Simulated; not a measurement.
# NaS+ (triplet): correlated methods under varied settings at distance S1–Na2 = 3.170 Å

Aim: run NaS+ (triplet) at one geometry under a spread of methods and options, and see what each costs and gives.

Method: the settings change from run to run; program: unnamed code, Gaussian basis.

61 further runs of the same task are left out: 46 for a known fault of the program, 12 that didn't finish, 3 set aside as unsound or not needed.

## 1. The system

The geometry derives from a PBE0/def2-TZVP stationary point (not a proven minimum). One bond is set to the value named and the two fragments are kept rigid.

2 atoms, charge 1, spin multiplicity 3.

Atoms are counted from 1 here; the program's logs count them from 0.

Bond lengths: S1–Na2 3.170 Å.

## 2. CASSCF(4,3)/def2-mTZVP

in.yaml

```yaml
crystal:
  periodic: [false, false, false]
  atoms:
    - {symbol: S, position_ang: [0.000000, 0.000000, 0.000000]}
    - {symbol: Na, position_ang: [0.000000, 0.000000, 3.170000]}
basis:
  gaussian: {orbitals: def2-mTZVP, point_charges: [{charge: 0.50, position_ang: [3.623, -0.365, 0.327]}]}
total_charge: 1
magnetization: {spin_polarized: false, initial_magnetization: 2}
correlation: {active_space: {window: {electrons: 4, orbitals: 3}}}
output: {forces: true}
```

Run with:

```bash
dft run in.yaml --threads 1 --pin off --events-out ev --progress --plain --max-ram 2393MiB
```

The program printed:

```text
Functional definition: HF
  name "HF"
  cite "Fock, Z. Phys. 61, 126 (1930) doi:10.1007/BF01340294"
  parent pbe
  exchange = exact_x
  correlation = 0
352 factors; integrals over basis functions are off by at most 1.6e-4 eV
mean field evaluation 1: about -15214.0276 eV, gradient 1.2e1 eV
mean field evaluation 2: about -15214.0468 eV, gradient 1.2e1 eV
mean field evaluation 4: about -15214.4400 eV, gradient 5.1e-1 eV
mean field evaluation 8: about -15214.4443 eV, gradient 6.3e-4 eV
mean field evaluation 16: about -15214.2883 eV, gradient 2.2e0 eV
mean field evaluation 32: about -15214.4085 eV, gradient 7.9e-1 eV
mean field evaluation 64: about -15214.1468 eV, gradient 1.3e0 eV
mean field -15214.44428725 eV, -559.1205148356 hartree, gradient 3.5e-6 eV, S^2 2.000000; 10 other end points of the search recorded, 0 dependent functions left out
reference -15214.44428725 eV, -559.1205148356 hartree; 14, 12 occupied and 22, 24 virtual orbitals, 352 factors
state -15214.44428725 eV, -559.1205148356 hartree
the calculation of the forces begins
Total energy: -15214.44428725 eV, -559.1205148356 hartree
Atom 0 at     0.000000     0.000000     0.000000 Å, force    -0.064179     0.006466     0.090365 eV/Å
Atom 1 at     0.000000     0.000000     3.170000 Å, force    -0.219393     0.022103     0.076002 eV/Å
Dipole moment:    -0.053932     0.005433     1.669070 e Å
```

Run time: 1.2 s. Hardware: 1 thread of Arm Neoverse V1, shared host.

From the report: 9 determinants; active occupations 2.00, 1.00, 1.00. With so small a space the active step adds no correlation: the energy is the mean field's.

## 3. CCSD(T)/def2-SVP

in.yaml

```yaml
crystal:
  periodic: [false, false, false]
  atoms:
    - {symbol: S, position_ang: [0.000000, 0.000000, 0.000000]}
    - {symbol: Na, position_ang: [0.000000, 0.000000, 3.170000]}
basis:
  gaussian: {orbitals: def2-SVP}
total_charge: 1
magnetization: {spin_polarized: false, initial_magnetization: 2}
hamiltonian: {xc: {name: PBE}}
correlation: {method: ccsd_t, electrons: all}
```

The command is unchanged.

The program printed, cut to the lines that bear on the results:

```text
Functional definition: PBE
  name "PBE"
  cite "Perdew, Burke & Ernzerhof, Phys. Rev. Lett. 77, 3865 (1996) doi:10.1103/PhysRevLett.77.3865"
  parent pbe
[...]
295 factors; integrals over basis functions are off by at most 5.3e-4 eV
[...]
mean field -15230.96614216 eV, -559.7276818047 hartree, gradient 2.7e-6 eV, S^2 2.000000; 8 other end points of the search recorded, 0 dependent functions left out
[...]
reference -15210.82856897 eV, -558.9876396397 hartree; 14, 12 occupied and 19, 21 virtual orbitals, 295 factors
second order -2.64068173 eV of doubles, -0.23589848 eV of singles
cycle   1  -3.20143873 eV  change   -3.3e-1 eV  update   3.6e-2
[...]
cycle   9  -3.29868075 eV  change   -3.6e-7 eV  update   1.3e-5
perturbative correction -0.04719998 eV, -0.0017345673 hartree
Total energy: -15214.17444970 eV, -559.1105984885 hartree
```

It took 5.5 s on 1 thread of Arm Neoverse V1, shared host.

From the report: correlation -3.3459 eV; T1 0.012; largest double amplitude 0.05. The orbitals are Kohn-Sham ones, so correlation energy and T1 don't compare with those on Hartree-Fock orbitals.

## 4. CASSCF(4,9)/6-31G

in.yaml

```yaml
crystal:
  periodic: [false, false, false]
  atoms:
    - {symbol: S, position_ang: [0.000000, 0.000000, 0.000000]}
    - {symbol: Na, position_ang: [0.000000, 0.000000, 3.170000]}
basis:
  gaussian: {orbitals: 6-31G}
total_charge: 1
magnetization: {spin_polarized: false, initial_magnetization: 2}
hamiltonian: {pseudopotentials: {relativity: scalar}}
correlation: {active_space: {window: {electrons: 4, orbitals: 9}}}
```

The command is unchanged.

The program printed:

```text
Functional definition: HF
  name "HF"
  cite "Fock, Z. Phys. 61, 126 (1930) doi:10.1007/BF01340294"
  parent pbe
  exchange = exact_x
  correlation = 0
272 factors; integrals over basis functions are off by at most 1.6e-4 eV
mean field evaluation 1: about -15246.1878 eV, gradient 9.4e0 eV
mean field evaluation 2: about -15246.2109 eV, gradient 9.2e0 eV
mean field evaluation 4: about -15246.5737 eV, gradient 5.0e-1 eV
mean field evaluation 8: about -15246.5783 eV, gradient 1.1e-1 eV
mean field evaluation 16: about -15246.1687 eV, gradient 5.9e-2 eV
mean field evaluation 32: about -15246.3659 eV, gradient 1.3e0 eV
mean field evaluation 64: about -15246.1685 eV, gradient 2.1e-1 eV
mean field -15246.57843219 eV, -560.3014228810 hartree, gradient 6.3e-6 eV, S^2 2.000000; 9 other end points of the search recorded, 0 dependent functions left out
reference -15246.57843219 eV, -560.3014228810 hartree; 14, 12 occupied and 12, 14 virtual orbitals, 272 factors
state -15246.94430689 eV, -560.3148685283 hartree
Total energy: -15246.94430689 eV, -560.3148685283 hartree
Relativity: scalar
```

Wall time 9 s (1 thread of Arm Neoverse V1, shared host).

From the report: 1,296 determinants; active occupations 1.98, 1.00, 1.00, 0.02, 0.00, 0.00, 0.00, 0.00, 0.00.

## 5. CCSDT(Q) on UHF/6-31G

in.yaml

```yaml
crystal:
  periodic: [false, false, false]
  atoms:
    - {symbol: S, position_ang: [0.000000, 0.000000, 0.000000]}
    - {symbol: Na, position_ang: [0.000000, 0.000000, 3.170000]}
basis:
  gaussian: {orbitals: 6-31G}
total_charge: 1
magnetization: {spin_polarized: true, initial_magnetization: 2}
correlation: {method: ccsdt_q, electrons: valence}
```

The command is unchanged.

The program printed:

```text
Functional definition: HF
  name "HF"
  cite "Fock, Z. Phys. 61, 126 (1930) doi:10.1007/BF01340294"
  parent pbe
  exchange = exact_x
  correlation = 0
483 factors; integrals over basis functions are off by at most 7.1e-8 eV
mean field evaluation 1: about -15214.6173 eV, gradient 7.8e0 eV
mean field evaluation 2: about -15214.6534 eV, gradient 7.5e0 eV
mean field evaluation 4: about -15215.0957 eV, gradient 2.3e-1 eV
mean field evaluation 8: about -15215.1008 eV, gradient 6.1e-7 eV
mean field evaluation 16: about -15215.1006 eV, gradient 8.2e-2 eV
mean field evaluation 32: about -15215.0588 eV, gradient 1.5e0 eV
mean field evaluation 64: about -15214.6801 eV, gradient 2.0e-1 eV
mean field evaluation 96: about -15214.6805 eV, gradient 9.6e-4 eV
mean field evaluation 128: about -15209.7413 eV, gradient 1.7e-2 eV
mean field -15215.10075016 eV, -559.1446394026 hartree, gradient 2.6e-6 eV, S^2 2.005079; 9 other end points of the search recorded, 0 dependent functions left out
determinant -15215.10075016 eV, -559.1446394026 hartree, with singles and doubles -15215.79909106 eV, -559.1703029573 hartree
determinant -15214.68047270 eV, -559.1291944908 hartree, with singles and doubles -15215.36609417 eV, -559.1543906152 hartree
determinant -15215.10075016 eV, -559.1446394026 hartree, with singles and doubles -15215.80822474 eV, -559.1706386140 hartree
determinant -15214.68047270 eV, -559.1291944908 hartree, with singles and doubles -15215.36849177 eV, -559.1544787255 hartree
6 core orbitals not correlated: weight in the atoms' cores, before any rotation towards them, 1.000 or more for the frozen orbitals, at most 0.000 for the correlated occupied ones
reference -15215.10075016 eV, -559.1446394026 hartree; 8, 6 occupied and 12, 14 virtual orbitals, 483 factors
second order -0.55254539 eV of doubles, -0.00000000 eV of singles
cycle   1  -0.65609187 eV  change   -1.0e-1 eV  update   3.0e-2
cycle   2  -0.70878832 eV  change   -5.3e-2 eV  update   1.2e-2
cycle   3  -0.71447066 eV  change   -5.7e-3 eV  update   5.2e-3
cycle   4  -0.71673129 eV  change   -2.3e-3 eV  update   3.1e-3
cycle   5  -0.71686460 eV  change   -1.3e-4 eV  update   1.5e-3
cycle   6  -0.71699865 eV  change   -1.3e-4 eV  update   8.4e-4
cycle   7  -0.71729391 eV  change   -3.0e-4 eV  update   3.5e-4
cycle   8  -0.71733371 eV  change   -4.0e-5 eV  update   1.6e-4
cycle   9  -0.71730019 eV  change    3.4e-5 eV  update   6.9e-5
cycle  10  -0.71729220 eV  change    8.0e-6 eV  update   4.7e-5
cycle  11  -0.71729000 eV  change    2.2e-6 eV  update   2.9e-5
cycle  12  -0.71729143 eV  change   -1.4e-6 eV  update   1.1e-5
cycle  13  -0.71729201 eV  change   -5.8e-7 eV  update   5.2e-6
cycle  14  -0.71729207 eV  change   -5.8e-8 eV  update   1.5e-6
perturbative correction 0.00032046 eV, 0.0000117768 hartree
Total energy: -15215.81772177 eV, -559.1709876232 hartree
```

Wall time 6 s (1 thread of Arm Neoverse V1, shared host).

From the report: ⟨S²⟩ of the determinant 2.005 (pure triplet: 2.00); correlation -0.7170 eV; T1 0.005; largest double amplitude 0.03.

## 6. CCSDT(Q)/6-31G*

in.yaml

```yaml
crystal:
  periodic: [false, false, false]
  atoms:
    - {symbol: S, position_ang: [0.000000, 0.000000, 0.000000]}
    - {symbol: Na, position_ang: [0.000000, 0.000000, 3.170000]}
basis:
  gaussian: {orbitals: "6-31G*"}
total_charge: 1
magnetization: {spin_polarized: true, initial_magnetization: 2}
hamiltonian: {xc: {name: PBE}}
correlation: {method: ccsdt_q, electrons: outside_noble_gas, diis_vectors: 2}
```

Launched as before.

The program printed, cut to the lines that bear on the results:

```text
Functional definition: PBE
  name "PBE"
  cite "Perdew, Burke & Ernzerhof, Phys. Rev. Lett. 77, 3865 (1996) doi:10.1103/PhysRevLett.77.3865"
  parent pbe
[...]
562 factors; integrals over basis functions are off by at most 1.4e-7 eV
[...]
mean field -15235.19220661 eV, -559.8829868086 hartree, gradient 5.7e-6 eV, S^2 2.003769; 8 other end points of the search recorded, 0 dependent functions left out
10 core orbitals not correlated: weight in the atoms' cores, before any rotation towards them, 1.000 or more for the frozen orbitals, at most 0.000 for the correlated occupied ones
reference -15215.06878741 eV, -559.1434647932 hartree; 4, 2 occupied and 24, 26 virtual orbitals, 562 factors
second order -2.21562586 eV of doubles, -0.05969004 eV of singles
cycle   1  -2.62210827 eV  change   -3.5e-1 eV  update   4.0e-2
[...]
cycle  25  -2.77777156 eV  change   -9.2e-8 eV  update   6.7e-7
perturbative correction -0.00164336 eV, -0.0000603922 hartree
Total energy: -15217.84820233 eV, -559.2456064076 hartree
```

Run time: 8 s. Hardware: 1 thread of Arm Neoverse V1, shared host.

From the report: ⟨S²⟩ of the determinant 2.004 (pure triplet: 2.00); correlation -2.7794 eV; T1 0.013; largest double amplitude 0.04. The orbitals are Kohn-Sham ones, so correlation energy and T1 don't compare with those on Hartree-Fock orbitals.

## 7. CCSDT/cc-pVDZ

in.yaml

```yaml
crystal:
  periodic: [false, false, false]
  atoms:
    - {symbol: S, position_ang: [0.000000, 0.000000, 0.000000]}
    - {symbol: Na, position_ang: [0.000000, 0.000000, 3.170000]}
basis:
  gaussian: {orbitals: cc-pVDZ}
total_charge: 1
magnetization: {spin_polarized: true, initial_magnetization: 2}
hamiltonian: {xc: {name: r2SCAN}}
correlation: {method: ccsdt, electrons: valence}
accuracy: high
```

Same command.

The program printed, cut to the lines that bear on the results:

```text
Functional definition: r2SCAN
  name "r2SCAN"
  cite "Furness, Kaplan, Ning, Perdew & Sun, J. Phys. Chem. Lett. 11, 8208 (2020) doi:10.1021/acs.jpclett.0c02405"
  cite "Furness, Kaplan, Ning, Perdew & Sun, J. Phys. Chem. Lett. 11, 9248 (2020) doi:10.1021/acs.jpclett.0c03077"
  parent r2scan
[...]
683 factors; integrals over basis functions are off by at most 3.0e-9 eV
[...]
mean field -15242.49430794 eV, -560.1513340829 hartree, gradient 2.2e-8 eV, S^2 2.006520; 7 other end points of the search recorded, 0 dependent functions left out
6 core orbitals not correlated: weight in the atoms' cores, before any rotation towards them, 1.000 or more for the frozen orbitals, at most 0.000 for the correlated occupied ones
reference -15216.12809026 eV, -559.1823934551 hartree; 8, 6 occupied and 22, 24 virtual orbitals, 683 factors
second order -2.38036227 eV of doubles, -0.03322190 eV of singles
cycle   1  -2.78649968 eV  change   -3.7e-1 eV  update   4.2e-2
[...]
cycle  28  -2.94677147 eV  change  -5.2e-12 eV  update  4.3e-10
Total energy: -15219.07486173 eV, -559.2906853091 hartree
```

It took 36 s on 1 thread of Arm Neoverse V1, shared host; peak memory 0.27 GiB.

From the report: ⟨S²⟩ of the determinant 2.007 (pure triplet: 2.00); correlation -2.9468 eV; T1 0.004; largest double amplitude 0.05. The orbitals are Kohn-Sham ones, so correlation energy and T1 don't compare with those on Hartree-Fock orbitals.

## 8. The runs in one table

| level | correlated | functions | energy (eV) | time |
| --- | --- | --- | --- | --- |
| CASSCF(4,3)/def2-mTZVP (beside a point charge) |  | 36 | -15214.4443 | 1.2 s |
| CCSD(T)/def2-SVP (on PBE orbitals) | all | 33 | -15214.1744 | 5.5 s |
| CASSCF(4,9)/6-31G (relativity set) |  | 26 | -15246.9443 | 9 s |
| CCSDT(Q) on UHF/6-31G | valence | 26 | -15215.8177 | 6 s |
| CCSDT(Q)/6-31G* (on PBE orbitals) | outside noble gas | 38 | -15217.8482 | 8 s |
| CCSDT/cc-pVDZ (on r2SCAN orbitals) | valence | 36 | -15219.0749 | 36 s |

## 9. Summary of results

```
quantity                                                  value
    runs                                                      6
quickest  CASSCF(4,3)/def2-mTZVP (beside a point charge), 1.2 s
 slowest               CCSDT/cc-pVDZ (on r2SCAN orbitals), 36 s
```

What this shows: Total energies in different bases, with other cores or another treatment of relativity can't be set against each other. CCSDT/cc-pVDZ (on r2SCAN orbitals) took 30 times as long as CASSCF(4,3)/def2-mTZVP (beside a point charge); the jobs differ in more than the method.
